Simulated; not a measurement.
With plane-wave PAW PBE, Ta in the bcc (W type) structure (Im-3m) relaxes to a = 3.319 Å.

Electronic character: metallic (no gap).

Measured, for comparison: a (Å) 3.299 [static lattice; 0 K; as given in Daniel Mejia-Rodriguez, S. B. Trickey, Physical review. B. (2018), arXiv:1807.09216] against 3.319. The calculation is for a static lattice.

Symmetry was held in the PBE relaxation. The run is not spin-polarised. Scalar-relativistic: spin–orbit coupling is off unless named, which matters more the heavier the elements.

Potentials: the later of the program's two PAW sets.
